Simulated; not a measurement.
**NaC+ (triplet): PBE, BLYP, r2SCAN, B97M-V, PBE0, B3LYP over vertical spin and charge gaps, def2-QZVPP**

Aim: run NaC+ (triplet) with these functionals over vertical spin and charge gaps, and hold them against the top wave-function level at the same points.

Computed with an electronic-structure code, Gaussian basis. Level: def2-QZVPP, all electrons in the functionals.

To be run: PBE, BLYP, r2SCAN, B97M-V, PBE0, B3LYP, at charge 1, triplet; charge 0, doublet; charge 0, quartet; charge 1, singlet; charge 1, quintet.

2 further runs of the same task are left out: 2 set aside as unsound or not needed.

### 1 The system

The geometry is a PBE0/def2-TZVP stationary point (not a proven minimum).

2 atoms, charge 1, spin multiplicity 3.

Atoms are counted from 1 here; the program's logs count them from 0.

Bond lengths: C1–Na2 2.711 Å.

No dispersion term is added; B97M-V holds VV10 nonlocal correlation. B3LYP takes the VWN-RPA correlation.

The geometry shown and the zero of energy belong to the point charge 1, triplet. The yardstick, UCCSD(T), and other wave-function levels (R restricted, U unrestricted, valence and pair active spaces) come from earlier runs.

### 2 PBE, charge 1, triplet

in.yaml reads:

```yaml
crystal:
  periodic: [false, false, false]
  atoms:
    - {symbol: C, position_ang: [0.000000, 0.000000, 0.000000]}
    - {symbol: Na, position_ang: [0.000000, 0.000000, 2.711400]}
basis:
  gaussian: {orbitals: "def2-QZVPP.json"}
total_charge: 1
magnetization: {spin_polarized: true, initial_magnetization: 2}
hamiltonian: {xc: {name: PBE}}
output: {orbitals: {seedname: orbitals}}
```

The run is started by

```bash
dft run in.yaml --threads 1 --pin off --events-out ev --progress --plain --max-ram 2393MiB
```

What it wrote, cut to the lines that bear on the results:

```text
Functional definition: PBE
  name "PBE"
  cite "Perdew, Burke & Ernzerhof, Phys. Rev. Lett. 77, 3865 (1996) doi:10.1103/PhysRevLett.77.3865"
  parent pbe
[...]
510 factors; their error is unknown
[...]
mean field -5436.34368422 eV, -199.7819455089 hartree, gradient 1.4e-5 eV, S^2 2.002631; 8 other end points of the search recorded, 0 dependent functions left out
reference -5436.34372586 eV, -199.7819470393 hartree; 9, 7 occupied and 106, 108 virtual orbitals, 510 factors
Total energy: -5436.34372586 eV, -199.7819470393 hartree
```

Run time: 6 s. Hardware: 1 thread of Arm Neoverse V2, shared host.

From the report: ⟨S²⟩ of the determinant 2.003 (pure triplet: 2.00).

### 3 PBE, charge 0, doublet

in.yaml, as its differences from that of step 2:

```diff
@@ -7,4 +7,3 @@
   gaussian: {orbitals: "def2-QZVPP.json"}
-total_charge: 1
-magnetization: {spin_polarized: true, initial_magnetization: 2}
+magnetization: {spin_polarized: true, initial_magnetization: 1}
 hamiltonian: {xc: {name: PBE}}
```

The command is unchanged.

What it wrote, cut to the lines that bear on the results:

```text
Functional definition: PBE
  name "PBE"
  cite "Perdew, Burke & Ernzerhof, Phys. Rev. Lett. 77, 3865 (1996) doi:10.1103/PhysRevLett.77.3865"
  parent pbe
[...]
510 factors; their error is unknown
[...]
mean field -5442.79370163 eV, -200.0189792767 hartree, gradient 9.5e-6 eV, S^2 1.624578; 14 other end points of the search recorded, 0 dependent functions left out
reference -5442.79375576 eV, -200.0189812661 hartree; 9, 8 occupied and 106, 107 virtual orbitals, 510 factors
Total energy: -5442.79375576 eV, -200.0189812661 hartree
```

Wall time 20 s (1 thread of Arm Neoverse V2, shared host).

From the report: ⟨S²⟩ of the determinant 1.625 (pure doublet: 0.75). The determinant is far from a pure spin state, so its energy mixes those of several spin states (harmless only where they are near-degenerate, as at dissociation).

From charge 1, triplet: -622.3 kJ/mol.

### 4 PBE, charge 0, quartet

in.yaml, as its differences from that of step 3:

```diff
@@ -7,3 +7,3 @@
   gaussian: {orbitals: "def2-QZVPP.json"}
-magnetization: {spin_polarized: true, initial_magnetization: 1}
+magnetization: {spin_polarized: true, initial_magnetization: 3}
 hamiltonian: {xc: {name: PBE}}
```

The command is unchanged.

What it wrote, cut to the lines that bear on the results:

```text
Functional definition: PBE
  name "PBE"
  cite "Perdew, Burke & Ernzerhof, Phys. Rev. Lett. 77, 3865 (1996) doi:10.1103/PhysRevLett.77.3865"
  parent pbe
[...]
510 factors; their error is unknown
[...]
mean field -5443.22446358 eV, -200.0348094866 hartree, gradient 4.2e-6 eV, S^2 3.752144; 6 other end points of the search recorded, 0 dependent functions left out
reference -5443.22452918 eV, -200.0348118974 hartree; 10, 7 occupied and 105, 108 virtual orbitals, 510 factors
Total energy: -5443.22452918 eV, -200.0348118974 hartree
```

Run time: 4.3 s. Hardware: 1 thread of Arm Neoverse V2, shared host.

From the report: ⟨S²⟩ of the determinant 3.752 (pure quartet: 3.75).

From charge 1, triplet: -663.9 kJ/mol.

### 5 PBE, charge 1, singlet

in.yaml, as its differences from that of step 4:

```diff
@@ -7,3 +7,4 @@
   gaussian: {orbitals: "def2-QZVPP.json"}
-magnetization: {spin_polarized: true, initial_magnetization: 3}
+total_charge: 1
+magnetization: {spin_polarized: true, initial_magnetization: 0}
 hamiltonian: {xc: {name: PBE}}
```

Launched as before.

What it wrote, cut to the lines that bear on the results:

```text
Functional definition: PBE
  name "PBE"
  cite "Perdew, Burke & Ernzerhof, Phys. Rev. Lett. 77, 3865 (1996) doi:10.1103/PhysRevLett.77.3865"
  parent pbe
[...]
510 factors; their error is unknown
[...]
mean field -5436.00312089 eV, -199.7694300375 hartree, gradient 6.0e-6 eV, S^2 0.983089; 14 other end points of the search recorded, 0 dependent functions left out
reference -5436.00315894 eV, -199.7694314357 hartree; 8, 8 occupied and 107, 107 virtual orbitals, 510 factors
Total energy: -5436.00315894 eV, -199.7694314357 hartree
```

Run time: 16 s. Hardware: 1 thread of Arm Neoverse V2, shared host.

From the report: ⟨S²⟩ of the determinant 0.983 (pure singlet: 0.00). The determinant is far from a pure spin state, so its energy mixes those of several spin states (harmless only where they are near-degenerate, as at dissociation).

From charge 1, triplet: +32.9 kJ/mol.

### 6 PBE, charge 1, quintet

in.yaml, as its differences from that of step 5:

```diff
@@ -8,3 +8,3 @@
 total_charge: 1
-magnetization: {spin_polarized: true, initial_magnetization: 0}
+magnetization: {spin_polarized: true, initial_magnetization: 4}
 hamiltonian: {xc: {name: PBE}}
```

Launched as before.

What it wrote, cut to the lines that bear on the results:

```text
Functional definition: PBE
  name "PBE"
  cite "Perdew, Burke & Ernzerhof, Phys. Rev. Lett. 77, 3865 (1996) doi:10.1103/PhysRevLett.77.3865"
  parent pbe
[...]
510 factors; their error is unknown
[...]
mean field -5432.03039419 eV, -199.6234350239 hartree, gradient 2.1e-5 eV, S^2 6.000010; 0 other end points of the search recorded, 0 dependent functions left out
reference -5432.03043718 eV, -199.6234366039 hartree; 10, 6 occupied and 105, 109 virtual orbitals, 510 factors
Total energy: -5432.03043718 eV, -199.6234366039 hartree
```

Run time: 1.8 s. Hardware: 1 thread of Arm Neoverse V2, shared host.

From the report: ⟨S²⟩ of the determinant 6.000 (pure quintet: 6.00).

From charge 1, triplet: +416.2 kJ/mol.

### 7 BLYP, charge 1, triplet

in.yaml, as its differences from that of step 6:

```diff
@@ -8,4 +8,3 @@
 total_charge: 1
-magnetization: {spin_polarized: true, initial_magnetization: 4}
-hamiltonian: {xc: {name: PBE}}
-output: {orbitals: {seedname: orbitals}}
+magnetization: {spin_polarized: true, initial_magnetization: 2}
+hamiltonian: {xc: {name: BLYP}}
```

Same command.

What it wrote, cut to the lines that bear on the results:

```text
Functional definition: BLYP
  name "BLYP"
  cite "Becke, Phys. Rev. A 38, 3098 (1988) doi:10.1103/PhysRevA.38.3098"
  cite "Lee, Yang & Parr, Phys. Rev. B 37, 785 (1988) doi:10.1103/PhysRevB.37.785"
[...]
510 factors; their error is unknown
[...]
mean field -5440.92008492 eV, -199.9501251326 hartree, gradient 1.5e-5 eV, S^2 2.002811; 7 other end points of the search recorded, 0 dependent functions left out
reference -5440.92035294 eV, -199.9501349822 hartree; 9, 7 occupied and 106, 108 virtual orbitals, 510 factors
Total energy: -5440.92035294 eV, -199.9501349822 hartree
```

Run time: 6.5 s. Hardware: 1 thread of Arm Neoverse V2, shared host.

From the report: ⟨S²⟩ of the determinant 2.003 (pure triplet: 2.00).

### 8 BLYP, charge 0, doublet

in.yaml, as its differences from that of step 7:

```diff
@@ -7,4 +7,3 @@
   gaussian: {orbitals: "def2-QZVPP.json"}
-total_charge: 1
-magnetization: {spin_polarized: true, initial_magnetization: 2}
+magnetization: {spin_polarized: true, initial_magnetization: 1}
 hamiltonian: {xc: {name: BLYP}}
```

Launched as before.

What it wrote, cut to the lines that bear on the results:

```text
Functional definition: BLYP
  name "BLYP"
  cite "Becke, Phys. Rev. A 38, 3098 (1988) doi:10.1103/PhysRevA.38.3098"
  cite "Lee, Yang & Parr, Phys. Rev. B 37, 785 (1988) doi:10.1103/PhysRevB.37.785"
[...]
510 factors; their error is unknown
[...]
mean field -5447.31205973 eV, -200.1850258743 hartree, gradient 1.0e-5 eV, S^2 1.589273; 13 other end points of the search recorded, 0 dependent functions left out
reference -5447.31233848 eV, -200.1850361182 hartree; 9, 8 occupied and 106, 107 virtual orbitals, 510 factors
Total energy: -5447.31233848 eV, -200.1850361182 hartree
```

It took 22 s on 1 thread of Arm Neoverse V2, shared host.

From the report: ⟨S²⟩ of the determinant 1.589 (pure doublet: 0.75). The determinant is far from a pure spin state, so its energy mixes those of several spin states (harmless only where they are near-degenerate, as at dissociation).

From charge 1, triplet: -616.7 kJ/mol.

### 9 BLYP, charge 0, quartet

in.yaml, as its differences from that of step 8:

```diff
@@ -7,3 +7,3 @@
   gaussian: {orbitals: "def2-QZVPP.json"}
-magnetization: {spin_polarized: true, initial_magnetization: 1}
+magnetization: {spin_polarized: true, initial_magnetization: 3}
 hamiltonian: {xc: {name: BLYP}}
```

Same command.

What it wrote, cut to the lines that bear on the results:

```text
Functional definition: BLYP
  name "BLYP"
  cite "Becke, Phys. Rev. A 38, 3098 (1988) doi:10.1103/PhysRevA.38.3098"
  cite "Lee, Yang & Parr, Phys. Rev. B 37, 785 (1988) doi:10.1103/PhysRevB.37.785"
[...]
510 factors; their error is unknown
[...]
mean field -5447.59958906 eV, -200.1955923824 hartree, gradient 3.1e-5 eV, S^2 3.752966; 5 other end points of the search recorded, 0 dependent functions left out
reference -5447.59987679 eV, -200.1956029561 hartree; 10, 7 occupied and 105, 108 virtual orbitals, 510 factors
Total energy: -5447.59987679 eV, -200.1956029561 hartree
```

It took 4.9 s on 1 thread of Arm Neoverse V2, shared host.

From the report: ⟨S²⟩ of the determinant 3.753 (pure quartet: 3.75).

From charge 1, triplet: -644.5 kJ/mol.

### 10 BLYP, charge 1, singlet

in.yaml, as its differences from that of step 9:

```diff
@@ -7,3 +7,4 @@
   gaussian: {orbitals: "def2-QZVPP.json"}
-magnetization: {spin_polarized: true, initial_magnetization: 3}
+total_charge: 1
+magnetization: {spin_polarized: true, initial_magnetization: 0}
 hamiltonian: {xc: {name: BLYP}}
```

The command is unchanged.

What it wrote, cut to the lines that bear on the results:

```text
Functional definition: BLYP
  name "BLYP"
  cite "Becke, Phys. Rev. A 38, 3098 (1988) doi:10.1103/PhysRevA.38.3098"
  cite "Lee, Yang & Parr, Phys. Rev. B 37, 785 (1988) doi:10.1103/PhysRevB.37.785"
[...]
510 factors; their error is unknown
[...]
mean field -5440.63032943 eV, -199.9394768149 hartree, gradient 7.9e-6 eV, S^2 0.978160; 14 other end points of the search recorded, 0 dependent functions left out
reference -5440.63059909 eV, -199.9394867249 hartree; 8, 8 occupied and 107, 107 virtual orbitals, 510 factors
Total energy: -5440.63059909 eV, -199.9394867249 hartree
```

It took 18 s on 1 thread of Arm Neoverse V2, shared host.

From the report: ⟨S²⟩ of the determinant 0.978 (pure singlet: 0.00). The determinant is far from a pure spin state, so its energy mixes those of several spin states (harmless only where they are near-degenerate, as at dissociation).

From charge 1, triplet: +28.0 kJ/mol.

### 11 BLYP, charge 1, quintet

in.yaml, as its differences from that of step 10:

```diff
@@ -8,3 +8,3 @@
 total_charge: 1
-magnetization: {spin_polarized: true, initial_magnetization: 0}
+magnetization: {spin_polarized: true, initial_magnetization: 4}
 hamiltonian: {xc: {name: BLYP}}
```

Launched as before.

What it wrote, cut to the lines that bear on the results:

```text
Functional definition: BLYP
  name "BLYP"
  cite "Becke, Phys. Rev. A 38, 3098 (1988) doi:10.1103/PhysRevA.38.3098"
  cite "Lee, Yang & Parr, Phys. Rev. B 37, 785 (1988) doi:10.1103/PhysRevB.37.785"
[...]
510 factors; their error is unknown
[...]
mean field -5435.90879812 eV, -199.7659637394 hartree, gradient 2.8e-5 eV, S^2 6.000014; 0 other end points of the search recorded, 0 dependent functions left out
reference -5435.90910326 eV, -199.7659749531 hartree; 10, 6 occupied and 105, 109 virtual orbitals, 510 factors
Total energy: -5435.90910326 eV, -199.7659749531 hartree
```

Run time: 1.8 s. Hardware: 1 thread of Arm Neoverse V2, shared host.

From the report: ⟨S²⟩ of the determinant 6.000 (pure quintet: 6.00).

From charge 1, triplet: +483.5 kJ/mol.

### 12 r2SCAN, charge 1, triplet

in.yaml, as its differences from that of step 11:

```diff
@@ -8,3 +8,3 @@
 total_charge: 1
-magnetization: {spin_polarized: true, initial_magnetization: 4}
-hamiltonian: {xc: {name: BLYP}}
+magnetization: {spin_polarized: true, initial_magnetization: 2}
+hamiltonian: {xc: {name: r2SCAN}}
```

Same command.

What it wrote, cut to the lines that bear on the results:

```text
Functional definition: r2SCAN
  name "r2SCAN"
  cite "Furness, Kaplan, Ning, Perdew & Sun, J. Phys. Chem. Lett. 11, 8208 (2020) doi:10.1021/acs.jpclett.0c02405"
  cite "Furness, Kaplan, Ning, Perdew & Sun, J. Phys. Chem. Lett. 11, 9248 (2020) doi:10.1021/acs.jpclett.0c03077"
  parent r2scan
[...]
510 factors; their error is unknown
[...]
mean field -5439.78988339 eV, -199.9085909927 hartree, gradient 2.2e-5 eV, S^2 2.005924; 6 other end points of the search recorded, 0 dependent functions left out
reference -5439.78989706 eV, -199.9085914948 hartree; 9, 7 occupied and 106, 108 virtual orbitals, 510 factors
Total energy: -5439.78989706 eV, -199.9085914948 hartree
```

Wall time 16 s (1 thread of Arm Neoverse V2, shared host).

From the report: ⟨S²⟩ of the determinant 2.006 (pure triplet: 2.00).

### 13 r2SCAN, charge 0, doublet

in.yaml, as its differences from that of step 12:

```diff
@@ -7,4 +7,3 @@
   gaussian: {orbitals: "def2-QZVPP.json"}
-total_charge: 1
-magnetization: {spin_polarized: true, initial_magnetization: 2}
+magnetization: {spin_polarized: true, initial_magnetization: 1}
 hamiltonian: {xc: {name: r2SCAN}}
```

The command is unchanged.

What it wrote, cut to the lines that bear on the results:

```text
Functional definition: r2SCAN
  name "r2SCAN"
  cite "Furness, Kaplan, Ning, Perdew & Sun, J. Phys. Chem. Lett. 11, 8208 (2020) doi:10.1021/acs.jpclett.0c02405"
  cite "Furness, Kaplan, Ning, Perdew & Sun, J. Phys. Chem. Lett. 11, 9248 (2020) doi:10.1021/acs.jpclett.0c03077"
  parent r2scan
[...]
510 factors; their error is unknown
[...]
mean field -5445.98460603 eV, -200.1362428506 hartree, gradient 9.5e-6 eV, S^2 1.700209; 20 other end points of the search recorded, 0 dependent functions left out
reference -5445.98464194 eV, -200.1362441702 hartree; 9, 8 occupied and 106, 107 virtual orbitals, 510 factors
Total energy: -5445.98464194 eV, -200.1362441702 hartree
```

Wall time 48 s (1 thread of Arm Neoverse V2, shared host).

From the report: ⟨S²⟩ of the determinant 1.700 (pure doublet: 0.75). The determinant is far from a pure spin state, so its energy mixes those of several spin states (harmless only where they are near-degenerate, as at dissociation).

From charge 1, triplet: -597.7 kJ/mol.

### 14 r2SCAN, charge 0, quartet

in.yaml, as its differences from that of step 13:

```diff
@@ -7,3 +7,3 @@
   gaussian: {orbitals: "def2-QZVPP.json"}
-magnetization: {spin_polarized: true, initial_magnetization: 1}
+magnetization: {spin_polarized: true, initial_magnetization: 3}
 hamiltonian: {xc: {name: r2SCAN}}
```

Launched as before.

What it wrote, cut to the lines that bear on the results:

```text
Functional definition: r2SCAN
  name "r2SCAN"
  cite "Furness, Kaplan, Ning, Perdew & Sun, J. Phys. Chem. Lett. 11, 8208 (2020) doi:10.1021/acs.jpclett.0c02405"
  cite "Furness, Kaplan, Ning, Perdew & Sun, J. Phys. Chem. Lett. 11, 9248 (2020) doi:10.1021/acs.jpclett.0c03077"
  parent r2scan
[...]
510 factors; their error is unknown
[...]
mean field -5446.50015103 eV, -200.1551887800 hartree, gradient 7.9e-5 eV, S^2 3.753732; 5 other end points of the search recorded, 0 dependent functions left out
reference -5446.50018680 eV, -200.1551900945 hartree; 10, 7 occupied and 105, 108 virtual orbitals, 510 factors
Total energy: -5446.50018680 eV, -200.1551900945 hartree
```

Run time: 7.5 s. Hardware: 1 thread of Arm Neoverse V2, shared host.

From the report: ⟨S²⟩ of the determinant 3.754 (pure quartet: 3.75).

From charge 1, triplet: -647.4 kJ/mol.

### 15 r2SCAN, charge 1, singlet

in.yaml, as its differences from that of step 14:

```diff
@@ -7,3 +7,4 @@
   gaussian: {orbitals: "def2-QZVPP.json"}
-magnetization: {spin_polarized: true, initial_magnetization: 3}
+total_charge: 1
+magnetization: {spin_polarized: true, initial_magnetization: 0}
 hamiltonian: {xc: {name: r2SCAN}}
```

Launched as before.

What it wrote, cut to the lines that bear on the results:

```text
Functional definition: r2SCAN
  name "r2SCAN"
  cite "Furness, Kaplan, Ning, Perdew & Sun, J. Phys. Chem. Lett. 11, 8208 (2020) doi:10.1021/acs.jpclett.0c02405"
  cite "Furness, Kaplan, Ning, Perdew & Sun, J. Phys. Chem. Lett. 11, 9248 (2020) doi:10.1021/acs.jpclett.0c03077"
  parent r2scan
[...]
510 factors; their error is unknown
[...]
mean field -5439.29899618 eV, -199.8905512205 hartree, gradient 7.6e-6 eV, S^2 0.997706; 15 other end points of the search recorded, 0 dependent functions left out
reference -5439.29900976 eV, -199.8905517194 hartree; 8, 8 occupied and 107, 107 virtual orbitals, 510 factors
Total energy: -5439.29900976 eV, -199.8905517194 hartree
```

It took 38 s on 1 thread of Arm Neoverse V2, shared host.

From the report: ⟨S²⟩ of the determinant 0.998 (pure singlet: 0.00). The determinant is far from a pure spin state, so its energy mixes those of several spin states (harmless only where they are near-degenerate, as at dissociation).

From charge 1, triplet: +47.4 kJ/mol.

### 16 r2SCAN, charge 1, quintet

in.yaml, as its differences from that of step 15:

```diff
@@ -8,3 +8,3 @@
 total_charge: 1
-magnetization: {spin_polarized: true, initial_magnetization: 0}
+magnetization: {spin_polarized: true, initial_magnetization: 4}
 hamiltonian: {xc: {name: r2SCAN}}
```

Launched as before.

What it wrote, cut to the lines that bear on the results:

```text
Functional definition: r2SCAN
  name "r2SCAN"
  cite "Furness, Kaplan, Ning, Perdew & Sun, J. Phys. Chem. Lett. 11, 8208 (2020) doi:10.1021/acs.jpclett.0c02405"
  cite "Furness, Kaplan, Ning, Perdew & Sun, J. Phys. Chem. Lett. 11, 9248 (2020) doi:10.1021/acs.jpclett.0c03077"
  parent r2scan
[...]
510 factors; their error is unknown
[...]
mean field -5436.00356822 eV, -199.7694464767 hartree, gradient 1.9e-5 eV, S^2 6.000020; 0 other end points of the search recorded, 0 dependent functions left out
reference -5436.00358240 eV, -199.7694469975 hartree; 10, 6 occupied and 105, 109 virtual orbitals, 510 factors
Total energy: -5436.00358240 eV, -199.7694469975 hartree
```

Run time: 3.2 s. Hardware: 1 thread of Arm Neoverse V2, shared host.

From the report: ⟨S²⟩ of the determinant 6.000 (pure quintet: 6.00).

From charge 1, triplet: +365.3 kJ/mol.

### 17 B97M-V, charge 1, triplet

in.yaml, as its differences from that of step 16:

```diff
@@ -8,3 +8,3 @@
 total_charge: 1
-magnetization: {spin_polarized: true, initial_magnetization: 4}
-hamiltonian: {xc: {name: r2SCAN}}
+magnetization: {spin_polarized: true, initial_magnetization: 2}
+hamiltonian: {xc: {name: B97M-V}}
```

Same command.

What it wrote, cut to the lines that bear on the results:

```text
Functional definition: B97M-V
  name "B97M-V"
  cite "Mardirossian & Head-Gordon, J. Chem. Phys. 142, 074111 (2015) doi:10.1063/1.4907719"
  cite "Becke, J. Chem. Phys. 107, 8554 (1997) doi:10.1063/1.475007"
  cite "Vydrov & Van Voorhis, J. Chem. Phys. 133, 244103 (2010) doi:10.1063/1.3521275"
  # Of w^i u^j: cxij and so on, Table III.
[...]
  gx(w, u) = cx00 + cx01*u + cx02*u^2 + (cx10 + cx11*u)*w
[...]
  gos(w, u) = cos00 + cos01*u + cos03*u^3 + cos10*w + cos32*w^3*u^2
[...]
      + integral(e_c_pw_mod_opposite_spin*gos(b97_w_opposite, b97_u_opposite)) + vv10(b, c)
510 factors; their error is unknown
[...]
mean field -5440.19746580 eV, -199.9235693700 hartree, gradient 5.1e-6 eV, S^2 2.004553; 8 other end points of the search recorded, 0 dependent functions left out
reference -5440.19752222 eV, -199.9235714433 hartree; 9, 7 occupied and 106, 108 virtual orbitals, 510 factors
Total energy: -5440.19752222 eV, -199.9235714433 hartree
```

Run time: 18 s. Hardware: 1 thread of Arm Neoverse V2, shared host; peak memory 0.27 GiB.

From the report: ⟨S²⟩ of the determinant 2.005 (pure triplet: 2.00).

### 18 B97M-V, charge 0, doublet

in.yaml, as its differences from that of step 17:

```diff
@@ -7,4 +7,3 @@
   gaussian: {orbitals: "def2-QZVPP.json"}
-total_charge: 1
-magnetization: {spin_polarized: true, initial_magnetization: 2}
+magnetization: {spin_polarized: true, initial_magnetization: 1}
 hamiltonian: {xc: {name: B97M-V}}
```

The command is unchanged.

What it wrote, cut to the lines that bear on the results:

```text
Functional definition: B97M-V
  name "B97M-V"
  cite "Mardirossian & Head-Gordon, J. Chem. Phys. 142, 074111 (2015) doi:10.1063/1.4907719"
  cite "Becke, J. Chem. Phys. 107, 8554 (1997) doi:10.1063/1.475007"
  cite "Vydrov & Van Voorhis, J. Chem. Phys. 133, 244103 (2010) doi:10.1063/1.3521275"
  # Of w^i u^j: cxij and so on, Table III.
[...]
  gx(w, u) = cx00 + cx01*u + cx02*u^2 + (cx10 + cx11*u)*w
[...]
  gos(w, u) = cos00 + cos01*u + cos03*u^3 + cos10*w + cos32*w^3*u^2
[...]
      + integral(e_c_pw_mod_opposite_spin*gos(b97_w_opposite, b97_u_opposite)) + vv10(b, c)
510 factors; their error is unknown
[...]
mean field -5446.19713064 eV, -200.1440529860 hartree, gradient 6.5e-6 eV, S^2 1.588432; 16 other end points of the search recorded, 0 dependent functions left out
reference -5446.19721029 eV, -200.1440559132 hartree; 9, 8 occupied and 106, 107 virtual orbitals, 510 factors
Total energy: -5446.19721029 eV, -200.1440559132 hartree
```

Wall time 56 s (1 thread of Arm Neoverse V2, shared host); peak memory 0.31 GiB.

From the report: ⟨S²⟩ of the determinant 1.588 (pure doublet: 0.75). The determinant is far from a pure spin state, so its energy mixes those of several spin states (harmless only where they are near-degenerate, as at dissociation).

From charge 1, triplet: -578.9 kJ/mol.

[end of part 1 of 2]
